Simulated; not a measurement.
# SiH₅ (doublet): correlated methods under varied settings at distance H1–H2 along a hydrogen transfer = 1.022 Å

What do other methods and options give for SiH₅ (doublet) at this geometry, and how long do they take?

The runs use an electronic-structure code, Gaussian basis; the settings change from run to run.

6 further runs of the same task are left out: 1 for a mislabelled method, 4 that didn't finish, 1 set aside as unsound or not needed.

## 1. The system

The geometry derives from fragments relaxed apart (PBE0/def2-TZVP) and kept rigid, so it is no stationary point. A hydrogen atom is moved between rigid fragments.

6 atoms, charge 0, spin multiplicity 2.

Atoms are counted from 1 here; the program's logs count them from 0.

Bond lengths: Si3–H4 1.486 Å, Si3–H5 1.486 Å, Si3–H6 1.486 Å. Angles: H4–Si3–H5 111.3°, H4–Si3–H6 111.3°, H5–Si3–H6 111.3°.

## 2. NEVPT4(SD)(1,6)/6-31G*

The input, in.yaml:

```yaml
crystal:
  periodic: [false, false, false]
  atoms:
    - {symbol: H, position_ang: [-2.731828, 0.000000, -0.000002]}
    - {symbol: H, position_ang: [-1.709828, 0.000000, -0.000001]}
    - {symbol: Si, position_ang: [0.100172, 0.000000, 0.000000]}
    - {symbol: H, position_ang: [0.550146, -1.416253, 0.000000]}
    - {symbol: H, position_ang: [0.550146, 0.708126, -1.226511]}
    - {symbol: H, position_ang: [0.550145, 0.708127, 1.226511]}
basis:
  gaussian: {orbitals: "6-31G*"}
magnetization: {spin_polarized: false, initial_magnetization: 1}
correlation: {method: fic_nevpt4_sd, electrons: outside_noble_gas, active_space: {window: {electrons: 1, orbitals: 6}}}
```

The run is started by

```bash
dft run in.yaml --threads 1 --pin off --events-out ev --progress --plain --max-ram 2393MiB
```

Log:

```text
Functional definition: HF
  name "HF"
  cite "Fock, Z. Phys. 61, 126 (1930) doi:10.1007/BF01340294"
  parent pbe
  exchange = exact_x
  correlation = 0
325 factors; integrals over basis functions are off by at most 7.8e-4 eV
mean field evaluation 1: about -7936.5839 eV, gradient 8.8e0 eV
mean field evaluation 2: about -7936.6058 eV, gradient 8.9e0 eV
mean field evaluation 4: about -7937.1745 eV, gradient 5.4e-1 eV
mean field evaluation 8: about -7937.1816 eV, gradient 1.7e-1 eV
mean field evaluation 16: about -7937.1838 eV, gradient 1.9e-6 eV
mean field -7937.18379399 eV, -291.6861244128 hartree, gradient 1.9e-6 eV, S^2 0.750000; 0 other end points of the search recorded, 0 dependent functions left out
reference -7937.18379399 eV, -291.6861244128 hartree; 10, 9 occupied and 19, 20 virtual orbitals, 325 factors
state -7937.18379399 eV, -291.6861244128 hartree
state -7937.18379399 eV, -291.6861244128 hartree; corrected -7940.59442000 eV, -291.8114626068 hartree
WARN: 5 active orbitals are nearly empty or full. The corrections depend on them more than the energy does, and are more stable in an active space without them
Total energy: -7940.59442000 eV, -291.8114626068 hartree
```

Wall time 0.84 s (1 thread of Arm Neoverse V1, shared host).

From the report: 5 determinants; active occupations 1.00, 0.00, 0.00, 0.00, 0.00, 0.00. The report marks this result as in doubt.

## 3. BCCD(T) on ROHF/def2-mTZVP

in.yaml: that of step 2 with these lines changed.

```diff
@@ -10,4 +10,4 @@
 basis:
-  gaussian: {orbitals: "6-31G*"}
+  gaussian: {orbitals: def2-mTZVP, fitting: {mean_field: def2-universal-jkfit}}
 magnetization: {spin_polarized: false, initial_magnetization: 1}
-correlation: {method: fic_nevpt4_sd, electrons: outside_noble_gas, active_space: {window: {electrons: 1, orbitals: 6}}}
+correlation: {method: bccd_t, electrons: outside_noble_gas}
```

Launched as before.

Log, cut to the lines that bear on the results:

```text
Functional definition: HF
  name "HF"
  cite "Fock, Z. Phys. 61, 126 (1930) doi:10.1007/BF01340294"
  parent pbe
[...]
218 factors; integrals over basis functions are off by at most 6.5e-1 eV
[...]
mean field -7937.72299092 eV, -291.7059395345 hartree, gradient 6.5e-7 eV, S^2 0.750000; 0 other end points of the search recorded, 0 dependent functions left out
[...]
5 core orbitals not correlated: weight in the atoms' cores, before any rotation towards them, 1.000 or more for the frozen orbitals, at most 0.000 for the correlated occupied ones
reference -7937.72299092 eV, -291.7059395345 hartree; 5, 4 occupied and 27, 28 virtual orbitals, 218 factors
second order -2.53204115 eV of doubles, -0.11898966 eV of singles
cycle   1  -3.23126917 eV  change   -5.8e-1 eV  update   6.7e-2
[...]
cycle  10  -3.49681964 eV  change   -5.1e-6 eV  update   8.8e-6
perturbative correction -0.07455741 eV, -0.0027399343 hartree
Total energy: -7941.29436797 eV, -291.8371852203 hartree
```

It took 0.84 s on 1 thread of Arm Neoverse V1, shared host.

From the report: correlation -3.5714 eV; largest double amplitude 0.05.

## 4. CASSCF(3,6)/cc-pVDZ

in.yaml: that of step 3 with these lines changed.

```diff
@@ -10,4 +10,4 @@
 basis:
-  gaussian: {orbitals: def2-mTZVP, fitting: {mean_field: def2-universal-jkfit}}
+  gaussian: {orbitals: cc-pVDZ}
 magnetization: {spin_polarized: false, initial_magnetization: 1}
-correlation: {method: bccd_t, electrons: outside_noble_gas}
+correlation: {active_space: {window: {electrons: 3, orbitals: 6}}}
```

Launched as before.

Log:

```text
Functional definition: HF
  name "HF"
  cite "Fock, Z. Phys. 61, 126 (1930) doi:10.1007/BF01340294"
  parent pbe
  exchange = exact_x
  correlation = 0
397 factors; integrals over basis functions are off by at most 1.1e-3 eV
mean field evaluation 1: about -7937.1582 eV, gradient 9.2e0 eV
mean field evaluation 2: about -7937.1754 eV, gradient 9.3e0 eV
mean field evaluation 4: about -7937.7967 eV, gradient 5.5e-1 eV
mean field evaluation 8: about -7937.8012 eV, gradient 1.2e-1 eV
mean field -7937.80230209 eV, -291.7088541663 hartree, gradient 8.1e-7 eV, S^2 0.750000; 0 other end points of the search recorded, 0 dependent functions left out
reference -7937.80230209 eV, -291.7088541663 hartree; 10, 9 occupied and 33, 34 virtual orbitals, 397 factors
state -7938.90053669 eV, -291.7492135432 hartree
Total energy: -7938.90053669 eV, -291.7492135432 hartree
```

Wall time 1.3 s (1 thread of Arm Neoverse V1, shared host).

From the report: 90 determinants; active occupations 1.95, 1.00, 0.03, 0.01, 0.00, 0.00.

## 5. BCCD(T) on UHF/6-31G*

in.yaml: that of step 4 with these lines changed.

```diff
@@ -10,4 +10,4 @@
 basis:
-  gaussian: {orbitals: cc-pVDZ}
-magnetization: {spin_polarized: false, initial_magnetization: 1}
-correlation: {active_space: {window: {electrons: 3, orbitals: 6}}}
+  gaussian: {orbitals: "6-31G*"}
+magnetization: {spin_polarized: true, initial_magnetization: 1}
+correlation: {method: bccd_t, electrons: valence}
```

Same command.

Log, cut to the lines that bear on the results:

```text
Functional definition: HF
  name "HF"
  cite "Fock, Z. Phys. 61, 126 (1930) doi:10.1007/BF01340294"
  parent pbe
[...]
325 factors; integrals over basis functions are off by at most 7.8e-4 eV
[...]
mean field -7937.44716873 eV, -291.6958032560 hartree, gradient 2.0e-6 eV, S^2 0.792741; 0 other end points of the search recorded, 0 dependent functions left out
5 core orbitals not correlated: weight in the atoms' cores, before any rotation towards them, 1.000 or more for the frozen orbitals, at most 0.000 for the correlated occupied ones
reference -7937.44716873 eV, -291.6958032560 hartree; 5, 4 occupied and 19, 20 virtual orbitals, 325 factors
second order -2.35886363 eV of doubles, -0.00000000 eV of singles
cycle   1  -2.90680458 eV  change   -5.5e-1 eV  update   6.3e-2
[...]
cycle  11  -3.20152017 eV  change   -9.1e-7 eV  update   1.9e-6
perturbative correction -0.06621837 eV, -0.0024334801 hartree
Total energy: -7940.71490727 eV, -291.8158904324 hartree
```

Wall time 0.69 s (1 thread of Arm Neoverse V1, shared host).

From the report: ⟨S²⟩ of the determinant 0.793 (pure doublet: 0.75); correlation -3.2677 eV; largest double amplitude 0.05.

## 6. MP2 on UHF/cc-pVDZ

in.yaml: that of step 5 with these lines changed.

```diff
@@ -10,4 +10,6 @@
 basis:
-  gaussian: {orbitals: "6-31G*"}
+  gaussian: {orbitals: cc-pVDZ}
 magnetization: {spin_polarized: true, initial_magnetization: 1}
-correlation: {method: bccd_t, electrons: valence}
+hamiltonian: {pseudopotentials: {relativity: scalar}}
+correlation: {method: mp2, electrons: all}
+output: {forces: true}
```

Launched as before.

Log, cut to the lines that bear on the results:

```text
Functional definition: HF
  name "HF"
  cite "Fock, Z. Phys. 61, 126 (1930) doi:10.1007/BF01340294"
  parent pbe
[...]
397 factors; integrals over basis functions are off by at most 1.1e-3 eV
[...]
mean field -7952.80804647 eV, -292.2603051008 hartree, gradient 1.6e-6 eV, S^2 0.790879; 0 other end points of the search recorded, 0 dependent functions left out
reference -7952.80804647 eV, -292.2603051008 hartree; 10, 9 occupied and 33, 34 virtual orbitals, 397 factors
second order -3.59892633 eV of doubles, -0.00000000 eV of singles
[...]
Total energy: -7956.40697280 eV, -292.3925632041 hartree
Relativity: scalar
Atom 0 at    -2.731828     0.000000    -0.000002 Å, force     1.357847     0.000000     0.000001 eV/Å
Atom 1 at    -1.709828     0.000000    -0.000001 Å, force    -1.050465    -0.000000    -0.000001 eV/Å
Atom 2 at     0.100172     0.000000     0.000000 Å, force    -0.378842    -0.000004    -0.000000 eV/Å
Atom 3 at     0.550146    -1.416253     0.000000 Å, force     0.023819     0.018980     0.000000 eV/Å
Atom 4 at     0.550146     0.708126    -1.226511 Å, force     0.023820    -0.009488     0.016434 eV/Å
Atom 5 at     0.550145     0.708127     1.226511 Å, force     0.023820    -0.009488    -0.016434 eV/Å
Dipole moment:     0.112257     0.000000     0.000000 e Å
```

Wall time 0.54 s (1 thread of Arm Neoverse V1, shared host).

From the report: ⟨S²⟩ of the determinant 0.791 (pure doublet: 0.75).

## 7. CASSCF(3,8)/cc-pVDZ

in.yaml: that of step 6 with these lines changed.

```diff
@@ -11,5 +11,3 @@
   gaussian: {orbitals: cc-pVDZ}
-magnetization: {spin_polarized: true, initial_magnetization: 1}
-hamiltonian: {pseudopotentials: {relativity: scalar}}
-correlation: {method: mp2, electrons: all}
-output: {forces: true}
+magnetization: {spin_polarized: false, initial_magnetization: 1}
+correlation: {active_space: {window: {electrons: 3, orbitals: 8}}}
```

Launched as before.

Log:

```text
Functional definition: HF
  name "HF"
  cite "Fock, Z. Phys. 61, 126 (1930) doi:10.1007/BF01340294"
  parent pbe
  exchange = exact_x
  correlation = 0
397 factors; integrals over basis functions are off by at most 1.1e-3 eV
mean field evaluation 1: about -7937.1582 eV, gradient 9.2e0 eV
mean field evaluation 2: about -7937.1754 eV, gradient 9.3e0 eV
mean field evaluation 4: about -7937.7967 eV, gradient 5.5e-1 eV
mean field evaluation 8: about -7937.8012 eV, gradient 1.2e-1 eV
mean field -7937.80230209 eV, -291.7088541663 hartree, gradient 8.1e-7 eV, S^2 0.750000; 0 other end points of the search recorded, 0 dependent functions left out
reference -7937.80230209 eV, -291.7088541663 hartree; 10, 9 occupied and 33, 34 virtual orbitals, 397 factors
state -7939.02709103 eV, -291.7538643295 hartree
Total energy: -7939.02709103 eV, -291.7538643295 hartree
```

Wall time 2.1 s (1 thread of Arm Neoverse V1, shared host).

From the report: 224 determinants; active occupations 1.95, 1.00, 0.03, 0.01, 0.00, 0.00, 0.00, 0.00.

## 8. CCSD(T) on UHF/6-31G*

in.yaml: that of step 7 with these lines changed.

```diff
@@ -10,4 +10,5 @@
 basis:
-  gaussian: {orbitals: cc-pVDZ}
-magnetization: {spin_polarized: false, initial_magnetization: 1}
-correlation: {active_space: {window: {electrons: 3, orbitals: 8}}}
+  gaussian: {orbitals: "6-31G*"}
+magnetization: {spin_polarized: true, initial_magnetization: 1}
+correlation: {method: ccsd_t, electrons: all}
+output: {forces: true}
```

The command is unchanged.

Log, cut to the lines that bear on the results:

```text
Functional definition: HF
  name "HF"
  cite "Fock, Z. Phys. 61, 126 (1930) doi:10.1007/BF01340294"
  parent pbe
[...]
325 factors; integrals over basis functions are off by at most 7.8e-4 eV
[...]
mean field -7937.44716873 eV, -291.6958032560 hartree, gradient 2.0e-6 eV, S^2 0.792741; 0 other end points of the search recorded, 0 dependent functions left out
reference -7937.44716873 eV, -291.6958032560 hartree; 10, 9 occupied and 19, 20 virtual orbitals, 325 factors
second order -2.62624516 eV of doubles, -0.00000000 eV of singles
cycle   1  -3.15295404 eV  change   -5.3e-1 eV  update   6.3e-2
[...]
cycle  11  -3.46455848 eV  change   -8.5e-7 eV  update   1.2e-6
perturbative correction -0.06957925 eV, -0.0025569902 hartree
[...]
Total energy: -7940.98130646 eV, -291.8256804220 hartree
Atom 0 at    -2.731828     0.000000    -0.000002 Å, force     1.095871     0.000000     0.000001 eV/Å
Atom 1 at    -1.709828     0.000000    -0.000001 Å, force    -1.056872    -0.000000    -0.000001 eV/Å
Atom 2 at     0.100172     0.000000     0.000000 Å, force    -0.270813    -0.000004    -0.000000 eV/Å
Atom 3 at     0.550146    -1.416253     0.000000 Å, force     0.077270    -0.079250     0.000000 eV/Å
Atom 4 at     0.550146     0.708126    -1.226511 Å, force     0.077272     0.039627    -0.068636 eV/Å
Atom 5 at     0.550145     0.708127     1.226511 Å, force     0.077272     0.039627     0.068636 eV/Å
Dipole moment:     0.094154     0.000000     0.000000 e Å
```

Wall time 2.2 s (1 thread of Arm Neoverse V1, shared host).

From the report: ⟨S²⟩ of the determinant 0.793 (pure doublet: 0.75); correlation -3.5341 eV; T1 0.013; largest double amplitude 0.05.

## 9. CCSD(T)/cc-pVDZ

in.yaml: that of step 8 with these lines changed.

```diff
@@ -10,5 +10,5 @@
 basis:
-  gaussian: {orbitals: "6-31G*"}
-magnetization: {spin_polarized: true, initial_magnetization: 1}
-correlation: {method: ccsd_t, electrons: all}
-output: {forces: true}
+  gaussian: {orbitals: cc-pVDZ}
+magnetization: {spin_polarized: false, initial_magnetization: 1}
+hamiltonian: {xc: {name: r2SCAN}}
+correlation: {method: ccsd_t, electrons: valence}
```

Launched as before.

Log, cut to the lines that bear on the results:

```text
Functional definition: r2SCAN
  name "r2SCAN"
  cite "Furness, Kaplan, Ning, Perdew & Sun, J. Phys. Chem. Lett. 11, 8208 (2020) doi:10.1021/acs.jpclett.0c02405"
  cite "Furness, Kaplan, Ning, Perdew & Sun, J. Phys. Chem. Lett. 11, 9248 (2020) doi:10.1021/acs.jpclett.0c03077"
  parent r2scan
[...]
397 factors; integrals over basis functions are off by at most 1.1e-3 eV
[...]
mean field -7954.96647786 eV, -292.3396259915 hartree, gradient 8.2e-6 eV, S^2 0.750000; 0 other end points of the search recorded, 0 dependent functions left out
5 core orbitals not correlated: weight in the atoms' cores, before any rotation towards them, 1.000 or more for the frozen orbitals, at most 0.000 for the correlated occupied ones
reference -7937.55263458 eV, -291.6996790546 hartree; 5, 4 occupied and 33, 34 virtual orbitals, 397 factors
second order -3.72980214 eV of doubles, -0.26982516 eV of singles
cycle   1  -4.62924470 eV  change   -6.3e-1 eV  update   5.6e-2
[...]
cycle   9  -4.86001646 eV  change    4.8e-6 eV  update   1.0e-5
perturbative correction -0.09496783 eV, -0.0034900034 hartree
Total energy: -7942.50761887 eV, -291.8817713684 hartree
```

Wall time 2.8 s (1 thread of Arm Neoverse V1, shared host).

From the report: correlation -4.9550 eV; T1 0.024; largest double amplitude 0.05. The orbitals are Kohn-Sham ones, so correlation energy and T1 don't compare with those on Hartree-Fock orbitals.

## 10. The runs in one table

Where basis and cores are those of an earlier UCCSDT(Q)/cc-pVDZ run (-7942.5654 eV), and the state is the same kind, the miss against it is given. † marks a result that the program doubts.

```csv
level,correlated,functions,energy (eV),from UCCSDT(Q) (meV),time
"NEVPT4(SD)(1,6)/6-31G* †",outside noble gas,29,-7940.5944,,0.84 s
BCCD(T) on ROHF/def2-mTZVP,outside noble gas,37,-7941.2944,,0.84 s
"CASSCF(3,6)/cc-pVDZ",,43,-7938.9005,3664.8,1.3 s
BCCD(T) on UHF/6-31G*,valence,29,-7940.7149,,0.69 s
MP2 on UHF/cc-pVDZ (relativity set),all,43,-7956.4070,,0.54 s
"CASSCF(3,8)/cc-pVDZ",,43,-7939.0271,3538.3,2.1 s
CCSD(T) on UHF/6-31G*,all,29,-7940.9813,,2.2 s
CCSD(T)/cc-pVDZ (on r2SCAN orbitals),valence,43,-7942.5076,57.8,2.8 s
```

## 11. Outcome

```
quantity                                        value
    runs                                            8
quickest  MP2 on UHF/cc-pVDZ (relativity set), 0.54 s
 slowest  CCSD(T)/cc-pVDZ (on r2SCAN orbitals), 2.8 s
```

Total energies in different bases, with other cores or another treatment of relativity can't be set against each other. CCSD(T)/cc-pVDZ (on r2SCAN orbitals) took 5 times as long as MP2 on UHF/cc-pVDZ (relativity set); the jobs differ in more than the method. Hartree-Fock, CASSCF and CASCI lack dynamic correlation by design. Cores frozen from Kohn-Sham orbitals shift the total energy.
